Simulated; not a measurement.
**AlNH3 (quartet): PBE0, B3LYP, wB97M-V over a scan of the distance Al1–H4 along a hydrogen transfer, cc-pVDZ**

Aim: run AlNH3 (quartet) with these functionals over a scan of the distance Al1–H4 along a hydrogen transfer, and hold them against the top wave-function level at the same points.

Method: cc-pVDZ, all electrons in the functionals; program: unnamed code, Gaussian basis.

Plan: PBE0, B3LYP, wB97M-V, at 1.475 Å; 1.586 Å; 1.695 Å; 1.804 Å; 1.914 Å; 2.023 Å; 2.132 Å; 2.242 Å; 2.351 Å.

13 further runs of the same task are left out: 9 for a known fault of the program, 4 that didn't finish.

## 1. What is computed

The geometry derives from fragments relaxed apart (PBE0/def2-TZVP) and kept rigid, so it is no stationary point. A hydrogen atom is moved between rigid fragments.

5 atoms, charge 0, spin multiplicity 4.

Atoms are counted from 1 here; the program's logs count them from 0.

Bond lengths: Al1–H2 1.586 Å, Al1–H3 1.586 Å, Al1–H4 1.586 Å. Angles: H2–Al1–H3 120.0°, H2–Al1–H4 120.0°, H3–Al1–H4 120.0°.

Coordinates:

```
atom     x (Å)     y (Å)    z (Å)
 Al1  -1.07917   0.00000  0.00000
  H2  -1.87210   1.37338  0.00000
  H3  -1.87210  -1.37338  0.00000
  H4   0.50667   0.00000  0.00000
  N5   2.31182   0.00000  0.00000
```

No dispersion term is added; wB97M-V holds VV10 nonlocal correlation. B3LYP takes the VWN-RPA correlation.

The geometry shown and the zero of energy belong to the point 1.586 Å. The yardstick, UCCSDT(Q), and other wave-function levels (R restricted, U unrestricted, valence and pair active spaces) come from earlier runs.

## 2. PBE0, 1.475 Å

Input file in.yaml:

```yaml
crystal:
  periodic: [false, false, false]
  atoms:
    - {symbol: Al, position_ang: [-1.076637, 0.000000, 0.000000]}
    - {symbol: H, position_ang: [-1.869560, 1.373384, 0.000000]}
    - {symbol: H, position_ang: [-1.869560, -1.373384, 0.000000]}
    - {symbol: H, position_ang: [0.398363, 0.000000, 0.000000]}
    - {symbol: N, position_ang: [2.314363, 0.000000, 0.000000]}
basis:
  gaussian: {orbitals: cc-pVDZ}
magnetization: {spin_polarized: true, initial_magnetization: 3}
hamiltonian: {xc: {name: PBE0}}
output: {orbitals: {seedname: orbitals}}
```

On the command line:

```
$ dft run in.yaml --threads 1 --pin off --events-out ev --progress --plain --max-ram 2393MiB
```

The log of the run, cut to the lines that bear on the results:

```text
Functional definition: PBE0
  name "PBE0"
  cite "Adamo & Barone, J. Chem. Phys. 110, 6158 (1999) doi:10.1063/1.478522"
  cite "Perdew, Burke & Ernzerhof, Phys. Rev. Lett. 77, 3865 (1996) doi:10.1103/PhysRevLett.77.3865"
  parent pbe
[...]
444 factors; integrals over basis functions are off by at most 1.6e-3 eV
[...]
mean field -8125.00098486 eV, -298.5882788703 hartree, gradient 6.1e-6 eV, S^2 3.753086; 0 other end points of the search recorded, 0 dependent functions left out
reference -8125.00101362 eV, -298.5882799271 hartree; 13, 10 occupied and 34, 37 virtual orbitals, 444 factors
Total energy: -8125.00101362 eV, -298.5882799271 hartree
```

It took 1.2 s on 1 thread of Arm Neoverse V2, shared host.

From the report: ⟨S²⟩ of the determinant 3.753 (pure quartet: 3.75).

## 3. PBE0, 1.586 Å

Input file in.yaml:

```yaml
crystal:
  periodic: [false, false, false]
  atoms:
    - {symbol: Al, position_ang: [-1.079175, 0.000000, 0.000000]}
    - {symbol: H, position_ang: [-1.872099, 1.373384, 0.000000]}
    - {symbol: H, position_ang: [-1.872099, -1.373384, 0.000000]}
    - {symbol: H, position_ang: [0.506672, 0.000000, 0.000000]}
    - {symbol: N, position_ang: [2.311825, 0.000000, 0.000000]}
basis:
  gaussian: {orbitals: cc-pVDZ}
magnetization: {spin_polarized: true, initial_magnetization: 3}
hamiltonian: {xc: {name: PBE0}}
output: {forces: true, orbitals: {seedname: orbitals}}
```

Launched as before.

The log of the run:

```text
Functional definition: PBE0
  name "PBE0"
  cite "Adamo & Barone, J. Chem. Phys. 110, 6158 (1999) doi:10.1063/1.478522"
  cite "Perdew, Burke & Ernzerhof, Phys. Rev. Lett. 77, 3865 (1996) doi:10.1103/PhysRevLett.77.3865"
  parent pbe
  parameter a = 0.25
  parameter kappa = 0.804
  parameter beta = 0.06672455060314922
  exchange = (1 - a)*pbe_x(kappa = kappa, mu = beta*pi^2/3) + a*exact_x
  correlation = pbe_c(beta = beta)
444 factors; integrals over basis functions are off by at most 1.9e-3 eV
mean field evaluation 1: about -8124.5547 eV, gradient 7.6e0 eV
mean field evaluation 2: about -8124.9667 eV, gradient 3.5e0 eV
mean field evaluation 4: about -8125.0412 eV, gradient 8.4e-1 eV
mean field evaluation 8: about -8125.0849 eV, gradient 3.6e-2 eV
mean field evaluation 16: about -8125.0849 eV, gradient 3.9e-5 eV
mean field -8125.08491375 eV, -298.5913632000 hartree, gradient 3.9e-5 eV, S^2 3.754464; 0 other end points of the search recorded, 0 dependent functions left out
the calculation of the forces begins
reference -8125.08494262 eV, -298.5913642609 hartree; 13, 10 occupied and 34, 37 virtual orbitals, 444 factors
Total energy: -8125.08494262 eV, -298.5913642609 hartree
Atom 0 at    -1.079175     0.000000     0.000000 Å, force    -0.391859     0.000000     0.000000 eV/Å
Atom 1 at    -1.872099     1.373384     0.000000 Å, force    -0.078111     0.134776    -0.000000 eV/Å
Atom 2 at    -1.872099    -1.373384     0.000000 Å, force    -0.078111    -0.134776    -0.000000 eV/Å
Atom 3 at     0.506672     0.000000     0.000000 Å, force    -0.026990    -0.000000     0.000000 eV/Å
Atom 4 at     2.311825     0.000000     0.000000 Å, force     0.575071     0.000000    -0.000000 eV/Å
Dipole moment:    -0.076041    -0.000000     0.000000 e Å
```

It took 1.4 s on 1 thread of Arm Neoverse V2, shared host.

From the report: ⟨S²⟩ of the determinant 3.754 (pure quartet: 3.75).

## 4. PBE0, 1.695 Å

Input file in.yaml:

```yaml
crystal:
  periodic: [false, false, false]
  atoms:
    - {symbol: Al, position_ang: [-1.081675, 0.000000, 0.000000]}
    - {symbol: H, position_ang: [-1.874599, 1.373384, 0.000000]}
    - {symbol: H, position_ang: [-1.874599, -1.373384, 0.000000]}
    - {symbol: H, position_ang: [0.613325, 0.000000, 0.000000]}
    - {symbol: N, position_ang: [2.309325, 0.000000, 0.000000]}
basis:
  gaussian: {orbitals: cc-pVDZ}
magnetization: {spin_polarized: true, initial_magnetization: 3}
hamiltonian: {xc: {name: PBE0}}
output: {forces: true, orbitals: {seedname: orbitals}}
```

Same command.

The log of the run:

```text
Functional definition: PBE0
  name "PBE0"
  cite "Adamo & Barone, J. Chem. Phys. 110, 6158 (1999) doi:10.1063/1.478522"
  cite "Perdew, Burke & Ernzerhof, Phys. Rev. Lett. 77, 3865 (1996) doi:10.1103/PhysRevLett.77.3865"
  parent pbe
  parameter a = 0.25
  parameter kappa = 0.804
  parameter beta = 0.06672455060314922
  exchange = (1 - a)*pbe_x(kappa = kappa, mu = beta*pi^2/3) + a*exact_x
  correlation = pbe_c(beta = beta)
446 factors; integrals over basis functions are off by at most 2.2e-3 eV
mean field evaluation 1: about -8124.4257 eV, gradient 8.2e0 eV
mean field evaluation 2: about -8124.8278 eV, gradient 5.0e0 eV
mean field evaluation 4: about -8124.9794 eV, gradient 1.0e0 eV
mean field evaluation 8: about -8125.0275 eV, gradient 5.1e-2 eV
mean field evaluation 16: about -8125.0275 eV, gradient 5.7e-5 eV
mean field -8125.02751961 eV, -298.5892540044 hartree, gradient 5.7e-5 eV, S^2 3.757359; 0 other end points of the search recorded, 0 dependent functions left out
the calculation of the forces begins
reference -8125.02754849 eV, -298.5892550656 hartree; 13, 10 occupied and 34, 37 virtual orbitals, 446 factors
Total energy: -8125.02754849 eV, -298.5892550656 hartree
Atom 0 at    -1.081675     0.000000     0.000000 Å, force     0.555103    -0.000000     0.000000 eV/Å
Atom 1 at    -1.874599     1.373384     0.000000 Å, force    -0.060233     0.139610    -0.000000 eV/Å
Atom 2 at    -1.874599    -1.373384     0.000000 Å, force    -0.060233    -0.139610    -0.000000 eV/Å
Atom 3 at     0.613325     0.000000     0.000000 Å, force    -0.894937     0.000000     0.000000 eV/Å
Atom 4 at     2.309325     0.000000     0.000000 Å, force     0.460299    -0.000000    -0.000000 eV/Å
Dipole moment:    -0.130520     0.000000    -0.000000 e Å
```

Run time: 1.4 s. Hardware: 1 thread of Arm Neoverse V2, shared host.

From the report: ⟨S²⟩ of the determinant 3.757 (pure quartet: 3.75).

From 1.586 Å: +0.057 eV.

## 5. PBE0, 1.804 Å

Input file in.yaml:

```yaml
crystal:
  periodic: [false, false, false]
  atoms:
    - {symbol: Al, position_ang: [-1.084171, 0.000000, 0.000000]}
    - {symbol: H, position_ang: [-1.877095, 1.373384, 0.000000]}
    - {symbol: H, position_ang: [-1.877095, -1.373384, 0.000000]}
    - {symbol: H, position_ang: [0.719829, 0.000000, 0.000000]}
    - {symbol: N, position_ang: [2.306829, 0.000000, 0.000000]}
basis:
  gaussian: {orbitals: cc-pVDZ}
magnetization: {spin_polarized: true, initial_magnetization: 3}
hamiltonian: {xc: {name: PBE0}}
output: {forces: true, orbitals: {seedname: orbitals}}
```

Same command.

The log of the run:

```text
Functional definition: PBE0
  name "PBE0"
  cite "Adamo & Barone, J. Chem. Phys. 110, 6158 (1999) doi:10.1063/1.478522"
  cite "Perdew, Burke & Ernzerhof, Phys. Rev. Lett. 77, 3865 (1996) doi:10.1103/PhysRevLett.77.3865"
  parent pbe
  parameter a = 0.25
  parameter kappa = 0.804
  parameter beta = 0.06672455060314922
  exchange = (1 - a)*pbe_x(kappa = kappa, mu = beta*pi^2/3) + a*exact_x
  correlation = pbe_c(beta = beta)
448 factors; integrals over basis functions are off by at most 2.0e-3 eV
mean field evaluation 1: about -8124.2379 eV, gradient 8.9e0 eV
mean field evaluation 2: about -8124.5767 eV, gradient 6.9e0 eV
mean field evaluation 4: about -8124.8807 eV, gradient 3.8e-1 eV
mean field evaluation 8: about -8124.9179 eV, gradient 2.3e-2 eV
mean field evaluation 16: about -8124.9179 eV, gradient 1.7e-5 eV
mean field -8124.91788127 eV, -298.5852248697 hartree, gradient 1.7e-5 eV, S^2 3.762434; 0 other end points of the search recorded, 0 dependent functions left out
the calculation of the forces begins
reference -8124.91791006 eV, -298.5852259276 hartree; 13, 10 occupied and 34, 37 virtual orbitals, 448 factors
Total energy: -8124.91791006 eV, -298.5852259276 hartree
Atom 0 at    -1.084171     0.000000     0.000000 Å, force     0.978589    -0.000000    -0.000000 eV/Å
Atom 1 at    -1.877095     1.373384     0.000000 Å, force    -0.053627     0.151624     0.000000 eV/Å
Atom 2 at    -1.877095    -1.373384     0.000000 Å, force    -0.053627    -0.151624     0.000000 eV/Å
Atom 3 at     0.719829     0.000000     0.000000 Å, force    -0.987388    -0.000000    -0.000000 eV/Å
Atom 4 at     2.306829     0.000000     0.000000 Å, force     0.116054     0.000000     0.000000 eV/Å
Dipole moment:    -0.181696    -0.000000     0.000000 e Å
```

Wall time 1.3 s (1 thread of Arm Neoverse V2, shared host).

From the report: ⟨S²⟩ of the determinant 3.762 (pure quartet: 3.75).

From 1.586 Å: +0.167 eV.

## 6. PBE0, 1.914 Å

Input file in.yaml:

```yaml
crystal:
  periodic: [false, false, false]
  atoms:
    - {symbol: Al, position_ang: [-1.086690, 0.000000, 0.000000]}
    - {symbol: H, position_ang: [-1.879614, 1.373384, 0.000000]}
    - {symbol: H, position_ang: [-1.879614, -1.373384, 0.000000]}
    - {symbol: H, position_ang: [0.827310, 0.000000, 0.000000]}
    - {symbol: N, position_ang: [2.304310, 0.000000, 0.000000]}
basis:
  gaussian: {orbitals: cc-pVDZ}
magnetization: {spin_polarized: true, initial_magnetization: 3}
hamiltonian: {xc: {name: PBE0}}
output: {orbitals: {seedname: orbitals}}
```

Launched as before.

The log of the run, cut to the lines that bear on the results:

```text
Functional definition: PBE0
  name "PBE0"
  cite "Adamo & Barone, J. Chem. Phys. 110, 6158 (1999) doi:10.1063/1.478522"
  cite "Perdew, Burke & Ernzerhof, Phys. Rev. Lett. 77, 3865 (1996) doi:10.1103/PhysRevLett.77.3865"
  parent pbe
[...]
448 factors; integrals over basis functions are off by at most 1.5e-3 eV
[...]
mean field -8124.83925946 eV, -298.5823355712 hartree, gradient 2.2e-5 eV, S^2 3.768115; 0 other end points of the search recorded, 0 dependent functions left out
reference -8124.83928816 eV, -298.5823366260 hartree; 13, 10 occupied and 34, 37 virtual orbitals, 448 factors
Total energy: -8124.83928816 eV, -298.5823366260 hartree
```

It took 1.2 s on 1 thread of Arm Neoverse V2, shared host.

From the report: ⟨S²⟩ of the determinant 3.768 (pure quartet: 3.75).

From 1.586 Å: +0.246 eV.

## 7. PBE0, 2.023 Å

Input file in.yaml:

```yaml
crystal:
  periodic: [false, false, false]
  atoms:
    - {symbol: Al, position_ang: [-1.089187, 0.000000, 0.000000]}
    - {symbol: H, position_ang: [-1.882110, 1.373384, 0.000000]}
    - {symbol: H, position_ang: [-1.882110, -1.373384, 0.000000]}
    - {symbol: H, position_ang: [0.933813, 0.000000, 0.000000]}
    - {symbol: N, position_ang: [2.301813, 0.000000, 0.000000]}
basis:
  gaussian: {orbitals: cc-pVDZ}
magnetization: {spin_polarized: true, initial_magnetization: 3}
hamiltonian: {xc: {name: PBE0}}
output: {orbitals: {seedname: orbitals}}
```

Launched as before.

The log of the run, cut to the lines that bear on the results:

```text
Functional definition: PBE0
  name "PBE0"
  cite "Adamo & Barone, J. Chem. Phys. 110, 6158 (1999) doi:10.1063/1.478522"
  cite "Perdew, Burke & Ernzerhof, Phys. Rev. Lett. 77, 3865 (1996) doi:10.1103/PhysRevLett.77.3865"
  parent pbe
[...]
448 factors; integrals over basis functions are off by at most 1.0e-3 eV
[...]
mean field -8124.86236443 eV, -298.5831846634 hartree, gradient 1.7e-5 eV, S^2 3.769338; 0 other end points of the search recorded, 0 dependent functions left out
reference -8124.86239317 eV, -298.5831857195 hartree; 13, 10 occupied and 34, 37 virtual orbitals, 448 factors
Total energy: -8124.86239317 eV, -298.5831857195 hartree
```

Run time: 1.2 s. Hardware: 1 thread of Arm Neoverse V2, shared host.

From the report: ⟨S²⟩ of the determinant 3.769 (pure quartet: 3.75).

From 1.586 Å: +0.223 eV.

The fields below are evaluated on a grid from the run's orbitals.

Frontier orbitals at PBE0/cc-pVDZ (alpha spin), with the share of their density that lies nearest to each atom:

```
orbital  energy (eV)                                    lies on
   HOMO        -5.93                 H4 29 %; Al1 27 %; N5 25 %
   LUMO        -2.21  Al1 57 %; H2, H3 about 16 % each; H4 12 %
```

ELF in a plane through or near 5 of the atoms.

Values, 10 rows by 14 columns:
```
0.00 0.00 0.00 0.00 0.00 0.00 0.00 0.00 0.00 0.00 0.00 0.00 0.00 0.00
0.00 0.00 0.00 0.00 0.16 0.30 0.04 0.00 0.00 0.00 0.00 0.00 0.00 0.00
0.00 0.00 0.00 0.46 0.99 1.00 0.70 0.04 0.01 0.00 0.00 0.00 0.00 0.00
0.00 0.00 0.03 0.93 1.00 1.00 0.88 0.25 0.10 0.03 0.21 0.22 0.02 0.00
0.00 0.00 0.01 0.29 0.89 0.31 0.20 0.63 0.86 0.59 0.79 0.85 0.38 0.00
0.00 0.00 0.00 0.06 0.33 0.32 0.76 0.39 0.97 0.83 0.32 0.90 0.50 0.01
0.00 0.00 0.02 0.80 1.00 0.99 0.57 0.55 0.42 0.19 0.61 0.62 0.16 0.00
0.00 0.00 0.01 0.87 1.00 1.00 0.87 0.10 0.03 0.00 0.02 0.02 0.00 0.00
0.00 0.00 0.00 0.12 0.88 0.95 0.39 0.02 0.00 0.00 0.00 0.00 0.00 0.00
0.00 0.00 0.00 0.00 0.00 0.01 0.00 0.00 0.00 0.00 0.00 0.00 0.00 0.00
```
The map spans 10.5 Å across and 7.9 Å up, centred on the molecule. Atoms in the plane (x, y in Å): Al1 (-0.8, 0.0), H2 (-1.6, 1.4), H3 (-1.6, -1.4), H4 (1.3, 0.0), N5 (2.6, 0.0).

log10 of the density (e/Å³) in the same plane.

Ten even steps from '0' (-4.0) to '9' (1.5):
```
0000000000000000000000000000
0000000011111000000000000000
0000001222222111000000000000
0000012334433221110000000000
0000112344444322211110000000
0000123456655433222222210000
0000223567765544333444432000
0001224567766555555555543200
0001223556677665666777654210
0001223456799666777798764310
0001223456799666777798764310
0001223556677665666777654210
0001224567766555555565543200
0000223567765544333444332000
0000123456655433222222210000
0000112344444322211111000000
0000012334433221110000000000
0000001222222111000000000000
0000000011111000000000000000
0000000000000000000000000000
```
The map spans 10.5 Å across and 7.9 Å up, centred on the molecule. Atoms in the plane (x, y in Å): Al1 (-0.8, 0.0), H2 (-1.6, 1.4), H3 (-1.6, -1.4), H4 (1.3, 0.0), N5 (2.6, 0.0).

On the surface of density 0.002 e/bohr³ the electrostatic potential runs from -0.81 V near N5 to 3.46 V near Al1.

The spin density lies nearest to N5 75 %; H4 11 %; Al1 9 %.

## 8. PBE0, 2.132 Å

Input file in.yaml:

```yaml
crystal:
  periodic: [false, false, false]
  atoms:
    - {symbol: Al, position_ang: [-1.091683, 0.000000, 0.000000]}
    - {symbol: H, position_ang: [-1.884607, 1.373384, 0.000000]}
    - {symbol: H, position_ang: [-1.884607, -1.373384, 0.000000]}
    - {symbol: H, position_ang: [1.040317, 0.000000, 0.000000]}
    - {symbol: N, position_ang: [2.299317, 0.000000, 0.000000]}
basis:
  gaussian: {orbitals: cc-pVDZ}
magnetization: {spin_polarized: true, initial_magnetization: 3}
hamiltonian: {xc: {name: PBE0}}
output: {orbitals: {seedname: orbitals}}
```

The command is unchanged.

The log of the run, cut to the lines that bear on the results:

```text
Functional definition: PBE0
  name "PBE0"
  cite "Adamo & Barone, J. Chem. Phys. 110, 6158 (1999) doi:10.1063/1.478522"
  cite "Perdew, Burke & Ernzerhof, Phys. Rev. Lett. 77, 3865 (1996) doi:10.1103/PhysRevLett.77.3865"
  parent pbe
[...]
446 factors; integrals over basis functions are off by at most 1.4e-3 eV
[...]
mean field -8124.99930903 eV, -298.5882172846 hartree, gradient 1.3e-5 eV, S^2 3.765028; 0 other end points of the search recorded, 0 dependent functions left out
reference -8124.99933791 eV, -298.5882183460 hartree; 13, 10 occupied and 34, 37 virtual orbitals, 446 factors
Total energy: -8124.99933791 eV, -298.5882183460 hartree
```

Wall time 1.2 s (1 thread of Arm Neoverse V2, shared host).

From the report: ⟨S²⟩ of the determinant 3.765 (pure quartet: 3.75).

From 1.586 Å: +0.086 eV.

## 9. PBE0, 2.242 Å

Input file in.yaml:

```yaml
crystal:
  periodic: [false, false, false]
  atoms:
    - {symbol: Al, position_ang: [-1.094202, 0.000000, 0.000000]}
    - {symbol: H, position_ang: [-1.887126, 1.373384, 0.000000]}
    - {symbol: H, position_ang: [-1.887126, -1.373384, 0.000000]}
    - {symbol: H, position_ang: [1.147798, 0.000000, 0.000000]}
    - {symbol: N, position_ang: [2.296798, 0.000000, 0.000000]}
basis:
  gaussian: {orbitals: cc-pVDZ}
magnetization: {spin_polarized: true, initial_magnetization: 3}
hamiltonian: {xc: {name: PBE0}}
output: {forces: true, orbitals: {seedname: orbitals}}
```

The command is unchanged.

The log of the run:

```text
Functional definition: PBE0
  name "PBE0"
  cite "Adamo & Barone, J. Chem. Phys. 110, 6158 (1999) doi:10.1063/1.478522"
  cite "Perdew, Burke & Ernzerhof, Phys. Rev. Lett. 77, 3865 (1996) doi:10.1103/PhysRevLett.77.3865"
  parent pbe
  parameter a = 0.25
  parameter kappa = 0.804
  parameter beta = 0.06672455060314922
  exchange = (1 - a)*pbe_x(kappa = kappa, mu = beta*pi^2/3) + a*exact_x
  correlation = pbe_c(beta = beta)
448 factors; integrals over basis functions are off by at most 1.0e-3 eV
mean field evaluation 1: about -8124.3144 eV, gradient 1.1e1 eV
mean field evaluation 2: about -8124.6194 eV, gradient 9.5e0 eV
mean field evaluation 4: about -8125.1289 eV, gradient 2.8e-1 eV
mean field evaluation 8: about -8125.1746 eV, gradient 2.6e-2 eV
mean field evaluation 16: about -8125.1746 eV, gradient 5.9e-5 eV
mean field -8125.17464876 eV, -298.5946609009 hartree, gradient 5.9e-5 eV, S^2 3.760184; 0 other end points of the search recorded, 0 dependent functions left out
the calculation of the forces begins
reference -8125.17467780 eV, -298.5946619681 hartree; 13, 10 occupied and 34, 37 virtual orbitals, 448 factors
Total energy: -8125.17467780 eV, -298.5946619681 hartree
Atom 0 at    -1.094202     0.000000     0.000000 Å, force     0.141339     0.000000     0.000000 eV/Å
Atom 1 at    -1.887126     1.373384     0.000000 Å, force    -0.147048     0.246460    -0.000000 eV/Å
Atom 2 at    -1.887126    -1.373384     0.000000 Å, force    -0.147048    -0.246460    -0.000000 eV/Å
Atom 3 at     1.147798     0.000000     0.000000 Å, force     1.308603    -0.000000    -0.000000 eV/Å
Atom 4 at     2.296798     0.000000     0.000000 Å, force    -1.155846     0.000000     0.000000 eV/Å
Dipole moment:    -0.255513    -0.000000    -0.000000 e Å
```

Run time: 1.4 s. Hardware: 1 thread of Arm Neoverse V2, shared host.

From the report: ⟨S²⟩ of the determinant 3.760 (pure quartet: 3.75).

From 1.586 Å: -0.090 eV.

The fields below are evaluated on a grid from the run's orbitals.

Frontier orbitals at PBE0/cc-pVDZ (alpha spin), with the share of their density that lies nearest to each atom:

```
orbital  energy (eV)                                   lies on
   HOMO        -5.76                Al1 44 %; H4 19 %; N5 14 %
   LUMO        -2.31  Al1 62 %; H2, H3 about 15 % each; H4 7 %
```

ELF in a plane through or near 5 of the atoms.

Ten even steps from ' ' (0.00) to '@' (1.00):
```
                                                        
                                                        
                ::--::..                                
            ::++%%@@@@##::                              
            **%%@@@@@@@@==..                            
          ::%%@@@@@@@@@@##::..                          
          ==@@@@@@@@@@@@##==--::        ::--::..        
          ::%%@@@@@@@@@@++++**==....::--**##**++..      
            --**@@%%--::....##**++########%%%%##==      
              ..--..::####..**####@@@@##++==@@%%++..    
              ..--..::####..**####@@@@##::--@@%%++..    
            ==**%%##==::....##**++########%%%%##==      
          ::%%@@@@@@@@%%++++**==..::::--**##**++..      
          ==@@@@@@@@@@@@##==--::        ::::::..        
          ::@@@@@@@@@@@@##::..                          
            ++%%@@@@@@@@==..                            
            ::++@@@@@@##::                              
                ::----..                                
                                                        
                                                        
```
The map spans 10.4 Å across and 7.9 Å up, centred on the molecule. Atoms in the plane (x, y in Å): Al1 (-0.8, 0.0), H2 (-1.6, 1.4), H3 (-1.6, -1.4), H4 (1.4, 0.0), N5 (2.6, 0.0).

On the surface of density 0.002 e/bohr³ the electrostatic potential runs from -1.04 V near N5 to 3.28 V near Al1.

The spin density lies nearest to N5 69 %; Al1 15 %; H4 9 %.

[end of part 1 of 3]
